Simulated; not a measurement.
**Data sheet: Yb (DFT)**

Yb:
```cif
data_Yb4
_chemical_formula_sum 'Yb4'
_space_group_name_H-M_alt 'Fm-3m'
_space_group_IT_number 225
_space_group_name_Hall '-F 4 2 3'
_cell_length_a 5.06877
_cell_length_b 5.06877
_cell_length_c 5.06877
_cell_angle_alpha 90.000
_cell_angle_beta 90.000
_cell_angle_gamma 90.000
loop_
_atom_site_label
_atom_site_type_symbol
_atom_site_symmetry_multiplicity
_atom_site_Wyckoff_symbol
_atom_site_fract_x
_atom_site_fract_y
_atom_site_fract_z
_atom_site_occupancy
Yb1 Yb 4 a 0.00000 0.00000 0.00000 1
```
(The calculation used a cell of 1 atom; values per cell refer to that cell.)

Space group Fm-3m (No. 225), fcc (Cu type); conventional cell a = b = c = 5.0688 Å, α = β = γ = 90.00°.

Method: the unnamed program at the PBEsol level (PAW). The cell and atoms are relaxed at this level. Other levels are named where they apply.

### Cell and energy

```yaml
volume_per_atom: 32.56 Å³
density: 8.83 g/cm³
```

### Electronic structure

```yaml
electronic_character: metallic (no gap)
Density of states at the Fermi level: 0.70 states/eV per atom (mean over ±0.08 eV)
```

### Magnetism

```yaml
magnetic_order: non-magnetic (starting moments vanished)
```

### Mechanics

```yaml
Bulk modulus (Birch–Murnaghan fit): 21.0 GPa
Pressure derivative B′: 3.3
Elastic constants (relaxed ions, GPa): C11 = 24.1, C12 = 18.7, C44 = 24.7
mechanical_stability: stable (all eigenvalues of C positive)
hill_bulk_and_shear_moduli: 20.5 and 10.9 GPa
Young's modulus: 27.8 GPa
Poisson's ratio: 0.27
debye_temperature_from_the_elastic_constants: 115 K
```

Measured values beside these (the calculation is for a static lattice, so differences also hold thermal and zero-point effects unless the basis says static lattice):

| quantity | measured | PBEsol | basis and source |
|---|---|---|---|
| B₀ (GPa) | 16.3 | 21.0 | temperature not stated; as given in doi:10.1007/BF02743909 (ytterbium under pressure), abstract |

The cell was relaxed with PBEsol under the symmetry of its start. The workflow began spin-polarised and lost its moments. The volume lies over 15 % below that of the usual cell of this phase: another minimum, or an error of the functional. The 4f shell is in the valence. No Hubbard U is applied. As this level gives no gap, shear constants depend on the k-mesh and smearing (Fermi–Dirac, 0.1 eV here). Scalar-relativistic: spin–orbit coupling is off unless named, which matters more the heavier the elements.

Potentials: the later of the program's two PAW sets.
